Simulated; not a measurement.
**SiH₃ (doublet): one geometry, many settings at distance H1–H2 along a hydrogen transfer = 0.745 Å**

What do other methods and options give for SiH₃ (doublet) at this geometry, and how long do they take?

Computed with an electronic-structure code, Gaussian basis. Level: the settings change from run to run.

8 further runs of the same task are left out: 1 for a mislabelled method, 6 that didn't finish, 1 set aside as unsound or not needed.

### Step 1. What is computed

The geometry derives from fragments relaxed apart (PBE0/def2-TZVP) and kept rigid, so it is no stationary point. A hydrogen atom is moved between rigid fragments.

4 atoms, charge 0, spin multiplicity 2.

Atoms are counted from 1 here; the program's logs count them from 0.

Bond lengths: H1–H2 0.745 Å, Si3–H4 1.532 Å.

### Step 2. BCCD on UHF/STO-3G

File in.yaml:

```yaml
crystal:
  periodic: [false, false, false]
  atoms:
    - {symbol: H, position_ang: [-2.648061, 0.047936, 0.000000]}
    - {symbol: H, position_ang: [-1.903061, 0.047936, 0.000000]}
    - {symbol: Si, position_ang: [0.143939, 0.047936, 0.000000]}
    - {symbol: H, position_ang: [0.540373, -1.431577, 0.000000]}
basis:
  gaussian: {orbitals: STO-3G}
magnetization: {spin_polarized: true, initial_magnetization: 1}
correlation: {method: bccd, electrons: valence, diis_vectors: 4}
accuracy: high
output: {forces: true}
```

Started as:

```
$ dft run in.yaml --threads 1 --pin off --events-out ev --progress --plain --max-ram 2393MiB
```

The log of the run:

```text
Functional definition: HF
  name "HF"
  cite "Fock, Z. Phys. 61, 126 (1930) doi:10.1007/BF01340294"
  parent pbe
  exchange = exact_x
  correlation = 0
177 factors; integrals over basis functions are off by at most 1.4e-8 eV
mean field evaluation 1: about -7813.6507 eV, gradient 5.2e0 eV
mean field evaluation 2: about -7813.6731 eV, gradient 5.2e0 eV
mean field evaluation 4: about -7814.0145 eV, gradient 3.8e-1 eV
mean field evaluation 8: about -7814.0171 eV, gradient 1.8e-6 eV
mean field evaluation 16: about -7814.0753 eV, gradient 3.1e-1 eV
mean field evaluation 32: about -7813.9979 eV, gradient 1.6e-2 eV
mean field evaluation 64: about -7814.1442 eV, gradient 1.2e-1 eV
mean field evaluation 96: about -7813.9978 eV, gradient 6.3e-2 eV
mean field -7814.14627896 eV, -287.1645791332 hartree, gradient 1.6e-8 eV, S^2 0.754019; 9 other end points of the search recorded, 0 dependent functions left out
determinant -7814.14627896 eV, -287.1645791332 hartree, with singles and doubles -7815.64627859 eV, -287.2197031028 hartree
determinant -7814.01714098 eV, -287.1598333999 hartree, with singles and doubles -7815.50796144 eV, -287.2146200415 hartree
determinant -7814.14627896 eV, -287.1645791332 hartree, with singles and doubles -7815.64649523 eV, -287.2197110644 hartree
determinant -7814.01714098 eV, -287.1598333999 hartree, with singles and doubles -7815.50817737 eV, -287.2146279766 hartree
5 core orbitals not correlated: weight in the atoms' cores, before any rotation towards them, 1.000 or more for the frozen orbitals, at most 0.000 for the correlated occupied ones
reference -7814.14627896 eV, -287.1645791332 hartree; 4, 3 occupied and 3, 4 virtual orbitals, 177 factors
second order -0.94448816 eV of doubles, -0.00000000 eV of singles
cycle   1  -1.50061683 eV  change   -4.0e-4 eV  update   8.6e-4
cycle   2  -1.50042307 eV  change    1.9e-4 eV  update   3.4e-4
cycle   3  -1.50026799 eV  change    1.6e-4 eV  update   1.8e-4
cycle   4  -1.50031498 eV  change   -4.7e-5 eV  update   7.3e-5
cycle   5  -1.50034757 eV  change   -3.3e-5 eV  update   4.7e-5
cycle   6  -1.50033701 eV  change    1.1e-5 eV  update   2.6e-5
cycle   7  -1.50032403 eV  change    1.3e-5 eV  update   1.5e-5
cycle   8  -1.50032307 eV  change    9.6e-7 eV  update   8.5e-6
cycle   9  -1.50032756 eV  change   -4.5e-6 eV  update   4.2e-6
cycle  10  -1.50032912 eV  change   -1.6e-6 eV  update   1.7e-6
cycle  11  -1.50032912 eV  change   -2.1e-9 eV  update   7.8e-7
cycle  12  -1.50032890 eV  change    2.2e-7 eV  update   4.3e-7
cycle  13  -1.50032867 eV  change    2.3e-7 eV  update   3.0e-7
cycle  14  -1.50032881 eV  change   -1.4e-7 eV  update   2.1e-7
cycle  15  -1.50032880 eV  change    1.0e-8 eV  update   1.4e-7
cycle  16  -1.50032877 eV  change    2.0e-8 eV  update   9.9e-8
cycle  17  -1.50032877 eV  change    7.9e-9 eV  update   6.7e-8
cycle  18  -1.50032879 eV  change   -2.6e-8 eV  update   4.4e-8
cycle  19  -1.50032880 eV  change   -1.0e-8 eV  update   2.7e-8
cycle  20  -1.50032882 eV  change   -1.3e-8 eV  update   1.3e-8
cycle  21  -1.50032875 eV  change    6.8e-8 eV  update   3.9e-8
cycle  22  -1.50032872 eV  change    3.0e-8 eV  update   1.6e-8
cycle  23  -1.50032872 eV  change    2.0e-9 eV  update   4.3e-9
cycle  24  -1.50032872 eV  change  -9.4e-10 eV  update   1.7e-9
cycle  25  -1.50032872 eV  change   2.5e-11 eV  update  9.2e-10
cycle  26  -1.50032872 eV  change   1.6e-10 eV  update  4.2e-10
the calculation of the forces begins
Total energy: -7815.64660768 eV, -287.2197151965 hartree
Atom 0 at    -2.648061     0.047936     0.000000 Å, force     0.005810    -0.137100     0.000000 eV/Å
Atom 1 at    -1.903061     0.047936     0.000000 Å, force    -0.850866     0.104445     0.000000 eV/Å
Atom 2 at     0.143939     0.047936     0.000000 Å, force     1.105091    -0.511550    -0.000000 eV/Å
Atom 3 at     0.540373    -1.431577     0.000000 Å, force    -0.260035     0.544205     0.000000 eV/Å
Dipole moment:    -0.030543     0.039530    -0.000000 e Å
```

Run time: 0.39 s. Hardware: 1 thread of Arm Neoverse V1, shared host.

From the report: ⟨S²⟩ of the determinant 0.754 (pure doublet: 0.75); correlation -1.5003 eV; largest double amplitude 0.10.

### Step 3. CASCI(7,7)/STO-3G

in.yaml: that of step 2 with these lines changed.

```diff
@@ -9,5 +9,3 @@
   gaussian: {orbitals: STO-3G}
-magnetization: {spin_polarized: true, initial_magnetization: 1}
-correlation: {method: bccd, electrons: valence, diis_vectors: 4}
-accuracy: high
-output: {forces: true}
+magnetization: {spin_polarized: false, initial_magnetization: 1}
+correlation: {active_space: {window: {electrons: 7, orbitals: 7}, fixed_orbitals: true}}
```

The command is unchanged.

The log of the run:

```text
Functional definition: HF
  name "HF"
  cite "Fock, Z. Phys. 61, 126 (1930) doi:10.1007/BF01340294"
  parent pbe
  exchange = exact_x
  correlation = 0
126 factors; integrals over basis functions are off by at most 3.6e-5 eV
mean field evaluation 1: about -7813.6763 eV, gradient 5.7e0 eV
mean field evaluation 2: about -7813.6899 eV, gradient 5.6e0 eV
mean field evaluation 4: about -7813.9820 eV, gradient 1.6e-1 eV
mean field evaluation 8: about -7813.9820 eV, gradient 4.4e-5 eV
mean field evaluation 16: about -7814.1109 eV, gradient 1.0e0 eV
mean field evaluation 32: about -7814.0488 eV, gradient 8.0e-1 eV
mean field -7814.12201201 eV, -287.1636873392 hartree, gradient 1.7e-6 eV, S^2 0.750000; 6 other end points of the search recorded, 0 dependent functions left out
reference -7814.12201201 eV, -287.1636873392 hartree; 9, 8 occupied and 3, 4 virtual orbitals, 126 factors
state -7815.65001429 eV, -287.2198403874 hartree
Total energy: -7815.65001429 eV, -287.2198403874 hartree
```

Run time: 0.15 s. Hardware: 1 thread of Arm Neoverse V1, shared host.

From the report: 625 determinants; active occupations 1.98, 1.97, 1.95, 1.00, 0.04, 0.04, 0.02.

### Step 4. CCSD on UHF/6-31G

in.yaml: that of step 3 with these lines changed.

```diff
@@ -8,4 +8,5 @@
 basis:
-  gaussian: {orbitals: STO-3G}
-magnetization: {spin_polarized: false, initial_magnetization: 1}
-correlation: {active_space: {window: {electrons: 7, orbitals: 7}, fixed_orbitals: true}}
+  gaussian: {orbitals: 6-31G}
+magnetization: {spin_polarized: true, initial_magnetization: 1}
+correlation: {method: ccsd, electrons: all}
+output: {forces: true}
```

Same command.

The log of the run:

```text
Functional definition: HF
  name "HF"
  cite "Fock, Z. Phys. 61, 126 (1930) doi:10.1007/BF01340294"
  parent pbe
  exchange = exact_x
  correlation = 0
236 factors; integrals over basis functions are off by at most 9.5e-4 eV
mean field evaluation 1: about -7904.7064 eV, gradient 5.5e0 eV
mean field evaluation 2: about -7904.7055 eV, gradient 5.5e0 eV
mean field evaluation 4: about -7905.0977 eV, gradient 3.3e-1 eV
mean field evaluation 8: about -7905.1005 eV, gradient 5.0e-6 eV
mean field evaluation 16: about -7904.2896 eV, gradient 4.7e0 eV
mean field evaluation 32: about -7904.8348 eV, gradient 1.5e0 eV
mean field evaluation 64: about -7904.6631 eV, gradient 3.9e-4 eV
mean field evaluation 96: about -7902.5461 eV, gradient 1.9e-2 eV
mean field evaluation 128: about -7902.6281 eV, gradient 7.5e-1 eV
mean field evaluation 160: about -7901.8334 eV, gradient 2.3e0 eV
mean field evaluation 192: about -7902.5860 eV, gradient 4.2e-2 eV
mean field evaluation 224: about -7901.9266 eV, gradient 2.5e-1 eV
mean field -7905.10053314 eV, -290.5070863232 hartree, gradient 2.7e-6 eV, S^2 0.755022; 12 other end points of the search recorded, 0 dependent functions left out
determinant -7905.10053314 eV, -290.5070863232 hartree, with singles and doubles -7907.14155134 eV, -290.5820923588 hartree
determinant -7904.66308192 eV, -290.4910102876 hartree, with singles and doubles -7906.70337446 eV, -290.5659896553 hartree
determinant -7902.58844693 eV, -290.4147688580 hartree, with singles and doubles -7905.11914106 eV, -290.5077701519 hartree
determinant -7902.58607209 eV, -290.4146815840 hartree, with singles and doubles -7904.70985957 eV, -290.4927293343 hartree
determinant -7902.54615077 eV, -290.4132145025 hartree, with singles and doubles -7904.83008203 eV, -290.4971474283 hartree
determinant -7901.92766324 eV, -290.3904855052 hartree, with singles and doubles -7903.89311473 eV, -290.4627145151 hartree
determinant -7905.10053314 eV, -290.5070863232 hartree, with singles and doubles -7907.14150863 eV, -290.5820907893 hartree
determinant -7904.66308192 eV, -290.4910102876 hartree, with singles and doubles -7906.70341478 eV, -290.5659911372 hartree
reference -7905.10053314 eV, -290.5070863232 hartree; 9, 8 occupied and 10, 11 virtual orbitals, 236 factors
second order -1.44652782 eV of doubles, -0.00000000 eV of singles
cycle   1  -2.04097341 eV  change    2.1e-6 eV  update   3.3e-6
cycle   2  -2.04097283 eV  change    5.8e-7 eV  update   2.3e-6
cycle   3  -2.04097352 eV  change   -6.8e-7 eV  update   8.0e-7
cycle   4  -2.04097401 eV  change   -4.9e-7 eV  update   3.3e-7
cycle   5  -2.04097381 eV  change    2.0e-7 eV  update   1.3e-7
the calculation of the forces begins
Total energy: -7907.14150695 eV, -290.5820907273 hartree
Atom 0 at    -2.648061     0.047936     0.000000 Å, force    -0.314855    -0.160112     0.000000 eV/Å
Atom 1 at    -1.903061     0.047936     0.000000 Å, force    -0.437787     0.040859     0.000000 eV/Å
Atom 2 at     0.143939     0.047936     0.000000 Å, force     0.773813     0.956896    -0.000000 eV/Å
Atom 3 at     0.540373    -1.431577     0.000000 Å, force    -0.021172    -0.837643     0.000000 eV/Å
Dipole moment:    -0.142759    -0.096795     0.000000 e Å
```

Wall time 1.2 s (1 thread of Arm Neoverse V1, shared host).

From the report: ⟨S²⟩ of the determinant 0.755 (pure doublet: 0.75); correlation -2.0410 eV; T1 0.006; largest double amplitude 0.08.

### Step 5. CCSD(T) on UHF/aug-cc-pVDZ

in.yaml: that of step 4 with these lines changed.

```diff
@@ -8,5 +8,4 @@
 basis:
-  gaussian: {orbitals: 6-31G}
+  gaussian: {orbitals: aug-cc-pVDZ}
 magnetization: {spin_polarized: true, initial_magnetization: 1}
-correlation: {method: ccsd, electrons: all}
-output: {forces: true}
+correlation: {method: ccsd_t, electrons: outside_noble_gas, diis_vectors: 2}
```

Launched as before.

The log of the run:

```text
Functional definition: HF
  name "HF"
  cite "Fock, Z. Phys. 61, 126 (1930) doi:10.1007/BF01340294"
  parent pbe
  exchange = exact_x
  correlation = 0
529 factors; integrals over basis functions are off by at most 9.2e-4 eV
mean field evaluation 1: about -7905.5173 eV, gradient 6.5e0 eV
mean field evaluation 2: about -7905.5169 eV, gradient 6.5e0 eV
mean field evaluation 4: about -7906.1801 eV, gradient 5.6e-1 eV
mean field evaluation 8: about -7906.1908 eV, gradient 5.3e-2 eV
mean field evaluation 16: about -7906.1877 eV, gradient 2.1e-1 eV
mean field evaluation 32: about -7906.1909 eV, gradient 4.7e-5 eV
mean field evaluation 64: about -7905.8348 eV, gradient 3.1e0 eV
mean field evaluation 96: about -7905.7717 eV, gradient 2.1e-1 eV
mean field evaluation 128: about -7903.7154 eV, gradient 7.7e-2 eV
mean field evaluation 160: about -7905.7736 eV, gradient 5.1e-4 eV
mean field evaluation 192: about -7903.6182 eV, gradient 1.4e-1 eV
mean field evaluation 224: about -7906.1904 eV, gradient 3.2e-2 eV
mean field evaluation 256: about -7899.1364 eV, gradient 4.7e0 eV
mean field evaluation 288: about -7903.6855 eV, gradient 1.6e-2 eV
mean field -7906.19086151 eV, -290.5471551518 hartree, gradient 2.3e-6 eV, S^2 0.788120; 14 other end points of the search recorded, 0 dependent functions left out
determinant -7906.19086151 eV, -290.5471551518 hartree, with singles and doubles -7909.84600994 eV, -290.6814793790 hartree
determinant -7905.77362206 eV, -290.5318218849 hartree, with singles and doubles -7909.47429650 eV, -290.6678191620 hartree
determinant -7903.71558914 eV, -290.4561905699 hartree, with singles and doubles -7907.25337452 eV, -290.5862017849 hartree
determinant -7903.68503224 eV, -290.4550676246 hartree, with singles and doubles -7907.29039421 eV, -290.5875622333 hartree
determinant -7903.61854153 eV, -290.4526241363 hartree, with singles and doubles -7907.09323174 eV, -290.5803166462 hartree
determinant -7902.90317132 eV, -290.4263347658 hartree, with singles and doubles -7906.63813947 eV, -290.5635923138 hartree
determinant -7906.19086151 eV, -290.5471551518 hartree, with singles and doubles -7909.81707427 eV, -290.6804160129 hartree
determinant -7905.77362206 eV, -290.5318218849 hartree, with singles and doubles -7909.44464746 eV, -290.6667295801 hartree
5 core orbitals not correlated: weight in the atoms' cores, before any rotation towards them, 1.000 or more for the frozen orbitals, at most 0.000 for the correlated occupied ones
reference -7906.19086151 eV, -290.5471551518 hartree; 4, 3 occupied and 45, 46 virtual orbitals, 529 factors
second order -2.72419326 eV of doubles, -0.00000000 eV of singles
cycle   1  -3.62621255 eV  change    2.1e-7 eV  update   3.3e-6
perturbative correction -0.07659107 eV, -0.0028146700 hartree
Total energy: -7909.89366513 eV, -290.6832306750 hartree
```

It took 4.8 s on 1 thread of Arm Neoverse V1, shared host.

From the report: ⟨S²⟩ of the determinant 0.788 (pure doublet: 0.75); correlation -3.7028 eV; T1 0.026; largest double amplitude 0.05.

### Step 6. CISDT/STO-3G

in.yaml: that of step 5 with these lines changed.

```diff
@@ -8,4 +8,4 @@
 basis:
-  gaussian: {orbitals: aug-cc-pVDZ}
-magnetization: {spin_polarized: true, initial_magnetization: 1}
-correlation: {method: ccsd_t, electrons: outside_noble_gas, diis_vectors: 2}
+  gaussian: {orbitals: STO-3G}
+magnetization: {spin_polarized: false, initial_magnetization: 1}
+correlation: {active_space: {ras: {orbitals: [3, 1, 3], electrons: 7, max_holes: 3, max_particles: 3}, fixed_orbitals: true}}
```

Same command.

The log of the run:

```text
Functional definition: HF
  name "HF"
  cite "Fock, Z. Phys. 61, 126 (1930) doi:10.1007/BF01340294"
  parent pbe
  exchange = exact_x
  correlation = 0
126 factors; integrals over basis functions are off by at most 3.6e-5 eV
mean field evaluation 1: about -7813.6763 eV, gradient 5.7e0 eV
mean field evaluation 2: about -7813.6899 eV, gradient 5.6e0 eV
mean field evaluation 4: about -7813.9820 eV, gradient 1.6e-1 eV
mean field evaluation 8: about -7813.9820 eV, gradient 4.4e-5 eV
mean field evaluation 16: about -7814.1109 eV, gradient 1.0e0 eV
mean field evaluation 32: about -7814.0488 eV, gradient 8.0e-1 eV
mean field -7814.12201201 eV, -287.1636873392 hartree, gradient 1.7e-6 eV, S^2 0.750000; 6 other end points of the search recorded, 0 dependent functions left out
reference -7814.12201201 eV, -287.1636873392 hartree; 9, 8 occupied and 3, 4 virtual orbitals, 126 factors
state -7815.60719552 eV, -287.2182668265 hartree
Total energy: -7815.60719552 eV, -287.2182668265 hartree
```

It took 0.12 s on 1 thread of Arm Neoverse V1, shared host.

From the report: 444 determinants.

### Step 7. CCSDT(Q)/B on UHF/6-31G

File in.yaml:

```yaml
crystal:
  periodic: [false, false, false]
  atoms:
    - {symbol: H, position_ang: [-2.648061, 0.047936, 0.000000]}
    - {symbol: H, position_ang: [-1.903061, 0.047936, 0.000000]}
    - {symbol: Si, position_ang: [0.143939, 0.047936, 0.000000]}
    - {symbol: H, position_ang: [0.540373, -1.431577, 0.000000]}
basis:
  gaussian: {orbitals: 6-31G}
magnetization: {spin_polarized: true, initial_magnetization: 1}
correlation: {method: ccsdt_q_b, electrons: outside_noble_gas, diis_vectors: 4}
output: {forces: true}
```

Same command.

The log of the run:

```text
Functional definition: HF
  name "HF"
  cite "Fock, Z. Phys. 61, 126 (1930) doi:10.1007/BF01340294"
  parent pbe
  exchange = exact_x
  correlation = 0
384 factors; integrals over basis functions are off by at most 1.1e-7 eV
mean field evaluation 1: about -7904.7063 eV, gradient 5.5e0 eV
mean field evaluation 2: about -7904.7055 eV, gradient 5.5e0 eV
mean field evaluation 4: about -7905.0978 eV, gradient 3.3e-1 eV
mean field evaluation 8: about -7905.1005 eV, gradient 5.4e-6 eV
mean field evaluation 16: about -7904.2896 eV, gradient 4.7e0 eV
mean field evaluation 32: about -7904.8348 eV, gradient 1.5e0 eV
mean field evaluation 64: about -7904.6631 eV, gradient 4.0e-4 eV
mean field evaluation 96: about -7902.5462 eV, gradient 2.0e-2 eV
mean field evaluation 128: about -7902.6282 eV, gradient 7.5e-1 eV
mean field evaluation 160: about -7901.8334 eV, gradient 2.3e0 eV
mean field evaluation 192: about -7902.5860 eV, gradient 4.1e-2 eV
mean field evaluation 224: about -7901.9266 eV, gradient 2.5e-1 eV
mean field -7905.10054969 eV, -290.5070869313 hartree, gradient 1.3e-6 eV, S^2 0.755022; 12 other end points of the search recorded, 0 dependent functions left out
determinant -7905.10054969 eV, -290.5070869313 hartree, with singles and doubles -7907.04935314 eV, -290.5787041375 hartree
determinant -7904.66310082 eV, -290.4910109821 hartree, with singles and doubles -7906.61185652 eV, -290.5626264330 hartree
determinant -7902.58848169 eV, -290.4147701353 hartree, with singles and doubles -7905.02050102 eV, -290.5041451972 hartree
determinant -7902.58610753 eV, -290.4146828864 hartree, with singles and doubles -7904.62460537 eV, -290.4895963004 hartree
determinant -7902.54617097 eV, -290.4132152450 hartree, with singles and doubles -7904.75108676 eV, -290.4942444056 hartree
determinant -7901.92769219 eV, -290.3904865689 hartree, with singles and doubles -7903.80248532 eV, -290.4593839457 hartree
determinant -7905.10054969 eV, -290.5070869313 hartree, with singles and doubles -7907.04931564 eV, -290.5787027592 hartree
determinant -7904.66310082 eV, -290.4910109821 hartree, with singles and doubles -7906.61196080 eV, -290.5626302654 hartree
5 core orbitals not correlated: weight in the atoms' cores, before any rotation towards them, 1.000 or more for the frozen orbitals, at most 0.000 for the correlated occupied ones
reference -7905.10054969 eV, -290.5070869313 hartree; 4, 3 occupied and 10, 11 virtual orbitals, 384 factors
second order -1.34716183 eV of doubles, -0.00000000 eV of singles
cycle   1  -1.73286145 eV  change   -3.9e-1 eV  update   5.8e-2
cycle   2  -1.95953868 eV  change   -2.3e-1 eV  update   2.6e-2
cycle   3  -1.96698053 eV  change   -7.4e-3 eV  update   6.1e-3
cycle   4  -1.96835410 eV  change   -1.4e-3 eV  update   2.3e-3
cycle   5  -1.96852424 eV  change   -1.7e-4 eV  update   1.2e-3
cycle   6  -1.96846211 eV  change    6.2e-5 eV  update   5.2e-4
cycle   7  -1.96859421 eV  change   -1.3e-4 eV  update   3.4e-4
cycle   8  -1.96868349 eV  change   -8.9e-5 eV  update   2.4e-4
cycle   9  -1.96876106 eV  change   -7.8e-5 eV  update   1.9e-4
cycle  10  -1.96867344 eV  change    8.8e-5 eV  update   1.1e-4
cycle  11  -1.96861050 eV  change    6.3e-5 eV  update   6.1e-5
cycle  12  -1.96859412 eV  change    1.6e-5 eV  update   3.3e-5
cycle  13  -1.96860243 eV  change   -8.3e-6 eV  update   1.6e-5
cycle  14  -1.96860700 eV  change   -4.6e-6 eV  update   7.3e-6
cycle  15  -1.96860698 eV  change    1.9e-8 eV  update   3.7e-6
cycle  16  -1.96860648 eV  change    5.0e-7 eV  update   2.0e-6
cycle  17  -1.96860576 eV  change    7.2e-7 eV  update   1.1e-6
cycle  18  -1.96860551 eV  change    2.4e-7 eV  update   5.9e-7
cycle  19  -1.96860544 eV  change    7.3e-8 eV  update   3.4e-7
cycle  20  -1.96860545 eV  change   -1.4e-8 eV  update   2.2e-7
perturbative correction -0.00083896 eV, -0.0000308313 hartree
the calculation of the forces begins
Total energy: -7907.06999410 eV, -290.5794626788 hartree
Atom 0 at    -2.648061     0.047936     0.000000 Å, force    -0.331278    -0.161893     0.000000 eV/Å
Atom 1 at    -1.903061     0.047936     0.000000 Å, force    -0.411097     0.046290    -0.000000 eV/Å
Atom 2 at     0.143939     0.047936     0.000000 Å, force     0.757163     0.961565    -0.000000 eV/Å
Atom 3 at     0.540373    -1.431577     0.000000 Å, force    -0.014788    -0.845963    -0.000000 eV/Å
Dipole moment:    -0.142040    -0.096109     0.000000 e Å
```

It took 7 s on 1 thread of Arm Neoverse V1, shared host.

From the report: ⟨S²⟩ of the determinant 0.755 (pure doublet: 0.75); correlation -1.9694 eV; T1 0.010; largest double amplitude 0.08.

[end of part 1 of 2]
